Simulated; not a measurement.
# BH₄NSi: one molecule under many settings, part 2 of 2

Gaussian basis; the settings change from run to run.

## Step 7: wB97X/x2c-TZVPPall

Set apart from the defaults: finite nuclei, the search for lower states set to off.

File in.yaml:

```yaml
crystal:
  periodic: [false, false, false]
  atoms:
    - {symbol: B, position_ang: [-0.969556, -0.542007, -0.276497]}
    - {symbol: N, position_ang: [0.011943, 0.233586, -0.852387]}
    - {symbol: Si, position_ang: [0.495361, 0.055668, 0.826435]}
    - {symbol: H, position_ang: [-1.973670, -1.065227, -0.634500]}
    - {symbol: H, position_ang: [0.216656, 0.620375, -1.761158]}
    - {symbol: H, position_ang: [0.516608, 1.316260, 1.611976]}
    - {symbol: H, position_ang: [1.764057, -0.686756, 1.040530]}
basis:
  gaussian: {orbitals: x2c-TZVPPall, nuclear_model: gaussian}
hamiltonian: {xc: {name: wB97X}}
scf: {lower_state_search: off}
output: {forces: true}
```

On the command line:

```bash
$ dft run in.yaml --threads 2 --pin off --events-out ev --progress --plain --max-ram 4352MiB
```

Standard output, cut to the lines that bear on the results:

```text
Functional definition: wB97X
  name "wB97X"
  cite "Chai & Head-Gordon, J. Chem. Phys. 128, 084106 (2008) doi:10.1063/1.2834918"
  cite "Becke, J. Chem. Phys. 107, 8554 (1997) doi:10.1063/1.475007"
[...]
  # The coefficients of nought are those of the uniform gas.
[...]
      + exact_x_lr(omega)
[...]
      + integral(e_c_pw_opposite_spin*poly(b97_u_opposite, 1, cos1, cos2, cos3, cos4))
[...]
863 factors; their error is unknown
212 factors; integrals over basis functions are off by at most 9.5e-6 eV
[...]
mean field -10126.73892543 eV, -372.1507913594 hartree, gradient 8.4e-6 eV, S^2 0.000000; 0 other end points of the search recorded, 0 dependent functions left out
[...]
reference -10126.73889171 eV, -372.1507901200 hartree; 15, 15 occupied and 145, 145 virtual orbitals, 863 factors
Total energy: -10126.73889171 eV, -372.1507901200 hartree
Relativity: scalar
Atom 0 at    -0.969556    -0.542007    -0.276497 Å, force    -0.001785    -0.051456     0.176589 eV/Å
Atom 1 at     0.011943     0.233586    -0.852387 Å, force     0.162534     0.145317    -0.154653 eV/Å
Atom 2 at     0.495361     0.055668     0.826435 Å, force    -0.056095    -0.006522    -0.099529 eV/Å
Atom 3 at    -1.973670    -1.065227    -0.634500 Å, force     0.029514     0.019276    -0.003140 eV/Å
Atom 4 at     0.216656     0.620375    -1.761158 Å, force    -0.045384    -0.064374     0.126479 eV/Å
Atom 5 at     0.516608     1.316260     1.611976 Å, force     0.003479    -0.098015    -0.044782 eV/Å
Atom 6 at     1.764057    -0.686756     1.040530 Å, force    -0.092262     0.055774    -0.000964 eV/Å
Dipole moment:     0.104766     0.120928    -0.195147 e Å
Checks for a lower state left out: stability, starts, cluster_reference, orbital_swaps, neighbouring_geometries, increment
```

It took 3.9 s on 2 threads of Arm Neoverse V1, shared host.

Largest force 0.267 eV/Å, dipole 1.21 D.

## Step 8: r2SCAN0/def2-TZVP

This run has D4 dispersion, the search for lower states set to full.

in.yaml, as its differences from that of step 7:

```diff
@@ -11,5 +11,5 @@
 basis:
-  gaussian: {orbitals: x2c-TZVPPall, nuclear_model: gaussian}
-hamiltonian: {xc: {name: wB97X}}
-scf: {lower_state_search: off}
+  gaussian: {orbitals: def2-TZVP}
+hamiltonian: {xc: {name: r2SCAN0}, dispersion: d4}
+scf: {lower_state_search: full}
 output: {forces: true}
```

Same command.

Standard output, cut to the lines that bear on the results:

```text
Functional definition: r2SCAN0
  name "r2SCAN0"
  cite "Bursch, Neugebauer, Ehlert & Grimme, J. Chem. Phys. 156, 134105 (2022) doi:10.1063/5.0086040"
  cite "Furness, Kaplan, Ning, Perdew & Sun, J. Phys. Chem. Lett. 11, 8208 (2020) doi:10.1021/acs.jpclett.0c02405"
  cite "Furness, Kaplan, Ning, Perdew & Sun, J. Phys. Chem. Lett. 11, 9248 (2020) doi:10.1021/acs.jpclett.0c03077"
  parent r2scan
[...]
768 factors; their error is unknown
[...]
mean field -10107.44403879 eV, -371.4417173539 hartree, gradient 2.2e-5 eV, S^2 0.000000; 0 other end points of the search recorded, 0 dependent functions left out
[...]
reference -10107.44404862 eV, -371.4417177153 hartree; 15, 15 occupied and 108, 108 virtual orbitals, 768 factors
Total energy: -10107.47320836 eV, -371.4427893157 hartree
Atom 0 at    -0.969556    -0.542007    -0.276497 Å, force     0.043259     0.041097    -0.049476 eV/Å
Atom 1 at     0.011943     0.233586    -0.852387 Å, force    -0.003889    -0.020747     0.064112 eV/Å
Atom 2 at     0.495361     0.055668     0.826435 Å, force     0.011813     0.048779    -0.145114 eV/Å
Atom 3 at    -1.973670    -1.065227    -0.634500 Å, force     0.098458     0.054164     0.025077 eV/Å
Atom 4 at     0.216656     0.620375    -1.761158 Å, force    -0.046475    -0.079581     0.177394 eV/Å
Atom 5 at     0.516608     1.316260     1.611976 Å, force     0.001882    -0.107734    -0.060468 eV/Å
Atom 6 at     1.764057    -0.686756     1.040530 Å, force    -0.105048     0.064022    -0.011525 eV/Å
Dipole moment:     0.098320     0.120840    -0.208912 e Å
```

Run time: 3 s. Hardware: 2 threads of Arm Neoverse V1, shared host.

Largest force 0.200 eV/Å, dipole 1.25 D.

## Step 9: LC-wPBE/x2c-TZVPPall

Set apart from the defaults: atoms shaken by 0.03 Å, high accuracy.

File in.yaml:

```yaml
crystal:
  periodic: [false, false, false]
  atoms:
    - {symbol: B, position_ang: [-0.948756, -0.515943, -0.267066]}
    - {symbol: N, position_ang: [0.022535, 0.224089, -0.833857]}
    - {symbol: Si, position_ang: [0.505488, 0.047544, 0.776768]}
    - {symbol: H, position_ang: [-1.938370, -1.076365, -0.665901]}
    - {symbol: H, position_ang: [0.226273, 0.607231, -1.838057]}
    - {symbol: H, position_ang: [0.502270, 1.261911, 1.611868]}
    - {symbol: H, position_ang: [1.708906, -0.691554, 1.039672]}
basis:
  gaussian: {orbitals: x2c-TZVPPall}
hamiltonian: {xc: {name: LC-wPBE}}
accuracy: high
output: {forces: true}
```

The command is unchanged.

Standard output, cut to the lines that bear on the results:

```text
Functional definition: LC-wPBE
  name "LC-wPBE"
  cite "Vydrov & Scuseria, J. Chem. Phys. 125, 234109 (2006) doi:10.1063/1.2409292"
  cite "Heyd & Scuseria, J. Chem. Phys. 120, 7274 (2004) doi:10.1063/1.1668634"
  cite "Ernzerhof & Perdew, J. Chem. Phys. 109, 3313 (1998) doi:10.1063/1.476928"
  cite "Perdew, Burke & Ernzerhof, Phys. Rev. Lett. 77, 3865 (1996) doi:10.1103/PhysRevLett.77.3865"
  parent pbe
[...]
2699 factors; integrals over basis functions are off by at most 3.9e-9 eV
581 factors; integrals over basis functions are off by at most 2.5e-9 eV
[...]
mean field -10123.16807359 eV, -372.0195649745 hartree, gradient 4.3e-8 eV, S^2 0.000000; 0 other end points of the search recorded, 0 dependent functions left out
[...]
reference -10123.16807359 eV, -372.0195649745 hartree; 15, 15 occupied and 145, 145 virtual orbitals, 2699 factors
Total energy: -10123.16807359 eV, -372.0195649745 hartree
Relativity: scalar
Atom 0 at    -0.948756    -0.515943    -0.267066 Å, force    -1.719613    -1.437169     0.242631 eV/Å
Atom 1 at     0.022535     0.224089    -0.833857 Å, force     1.294018     2.133435    -4.883939 eV/Å
Atom 2 at     0.505488     0.047544     0.776768 Å, force    -0.145737     0.361212     1.532428 eV/Å
Atom 3 at    -1.938370    -1.076365    -0.665901 Å, force     0.319626     0.304725     0.177157 eV/Å
Atom 4 at     0.226273     0.607231    -1.838057 Å, force    -0.531103    -1.045389     2.838962 eV/Å
Atom 5 at     0.502270     1.261911     1.611868 Å, force     0.037068     0.158109     0.021891 eV/Å
Atom 6 at     1.708906    -0.691554     1.039672 Å, force     0.745741    -0.474924     0.070869 eV/Å
Dipole moment:     0.142651     0.133613    -0.249533 e Å
```

Run time: 11 s. Hardware: 2 threads of Arm Neoverse V1, shared host; peak memory 0.64 GiB.

Largest force 5.484 eV/Å, dipole 1.52 D.

## Step 10: MP2/cc-pVTZ-DK

This run has unrestricted orbitals, coordinates scaled by 1.12, a point charge of 1.00 e beside it, relativity set to scalar, the search for lower states set to light.

File in.yaml:

```yaml
crystal:
  periodic: [false, false, false]
  atoms:
    - {symbol: B, position_ang: [-1.085902, -0.607048, -0.309676]}
    - {symbol: N, position_ang: [0.013376, 0.261616, -0.954674]}
    - {symbol: Si, position_ang: [0.554804, 0.062348, 0.925608]}
    - {symbol: H, position_ang: [-2.210510, -1.193055, -0.710640]}
    - {symbol: H, position_ang: [0.242655, 0.694820, -1.972496]}
    - {symbol: H, position_ang: [0.578601, 1.474211, 1.805413]}
    - {symbol: H, position_ang: [1.975744, -0.769167, 1.165393]}
basis:
  gaussian: {orbitals: cc-pVTZ-DK, point_charges: [{charge: 1.00, position_ang: [4.694, -0.360, 0.396]}]}
magnetization: {spin_polarized: true, initial_magnetization: 0}
hamiltonian: {xc: {name: HF}, pseudopotentials: {relativity: scalar}}
correlation: {method: mp2}
scf: {lower_state_search: light}
output: {forces: true}
```

Same command.

Standard output, cut to the lines that bear on the results:

```text
Functional definition: HF
  name "HF"
  cite "Fock, Z. Phys. 61, 126 (1930) doi:10.1007/BF01340294"
  parent pbe
[...]
871 factors; integrals over basis functions are off by at most 7.1e-4 eV
[...]
mean field -10095.05064583 eV, -370.9862685631 hartree, gradient 1.7e-6 eV, S^2 0.000000; 2 other end points of the search recorded, 0 dependent functions left out
7 core orbitals not correlated: weight in the atoms' cores, before any rotation towards them, 1.000 or more for the frozen orbitals, at most 0.000 for the correlated occupied ones
reference -10095.05064583 eV, -370.9862685631 hartree; 8, 8 occupied and 135, 135 virtual orbitals, 871 factors
second order -12.08907276 eV of doubles, -0.00000000 eV of singles
[...]
Total energy: -10107.13971859 eV, -371.4305337927 hartree
Relativity: scalar
Atom 0 at    -1.085902    -0.607048    -0.309676 Å, force     2.298472     1.795871    -1.701936 eV/Å
Atom 1 at     0.013376     0.261616    -0.954674 Å, force    -1.205260    -1.245508     1.023532 eV/Å
Atom 2 at     0.554804     0.062348     0.925608 Å, force    -1.159813     0.560202    -1.843801 eV/Å
Atom 3 at    -2.210510    -1.193055    -0.710640 Å, force     2.330157     1.175893     0.970671 eV/Å
Atom 4 at     0.242655     0.694820    -1.972496 Å, force    -0.896530    -1.357557     3.212115 eV/Å
Atom 5 at     0.578601     1.474211     1.805413 Å, force     0.240332    -2.043317    -1.305474 eV/Å
Atom 6 at     1.975744    -0.769167     1.165393 Å, force    -1.340938     1.165560    -0.438912 eV/Å
Dipole moment:    -0.403618     0.142838    -0.237723 e Å
```

It took 4.9 s on 2 threads of Arm Neoverse V1, shared host; peak memory 0.69 GiB.

Largest force 3.601 eV/Å, dipole 2.35 D, ⟨S²⟩ 0.000.

## Step 11: The runs in one table

| level | charge | multiplicity | geometry | functions | energy (eV) | time |
| --- | --- | --- | --- | --- | --- | --- |
| rPW86-PBE/6-31++G** | 0 | 1 | relaxed | 85 | -10121.592 | 8 s |
| B2GP-PLYP/6-31G | 0 | 1 | relaxed | 39 | -10097.015 | 0.65 s |
| wB97/aug-cc-pVTZ | 0 | 1 | shaken | 234 | -10107.337 | 9.5 s |
| B97/def2-TZVP | 0 | 1 | relaxed | 123 | -10108.188 | 12 s |
| B3LYP5/def2-SVP | 0 | 1 | relaxed | 66 | -10117.958 | 0.9 s |
| wB97X/x2c-TZVPPall | 0 | 1 | relaxed | 160 | -10126.739 | 3.9 s |
| r2SCAN0/def2-TZVP | 0 | 1 | relaxed | 123 | -10107.473 | 3 s |
| LC-wPBE/x2c-TZVPPall | 0 | 1 | shaken | 160 | -10123.168 | 11 s |
| MP2/cc-pVTZ-DK | 0 | 1 | scaled, point charge | 150 | -10107.140 | 4.9 s |

## Step 12: Summary of results

What follows sums up all 2 parts.

| quantity | value |
| --- | --- |
| runs | 9 |
| quickest | B2GP-PLYP/6-31G, 0.65 s |
| slowest | B97/def2-TZVP, 12 s |
| spread of total energies, same state and geometry | 29.7 eV |
| dipole, same state and geometry | 1.21 to 1.33 D |

In words: B97/def2-TZVP took 18 times as long as B2GP-PLYP/6-31G. The jobs differ in tasks and options as well as level. Total energies at one charge and spin differ by 30 eV between levels, so only differences within one level mean anything. Some of these runs are scalar-relativistic and others not, which shifts the totals of all-electron atoms past neon by eV; core potentials, where a basis has them, take the core out of the total altogether. At the PBE0-D4/def2-TZVP geometry and in the same state, runs without warnings or point charges leave forces up to 0.95 eV/Å (rPW86-PBE/6-31++G**), against 7.2 eV/Å where the atoms were moved. At that geometry and state the dipole changes by 10 % between the lowest and highest value.
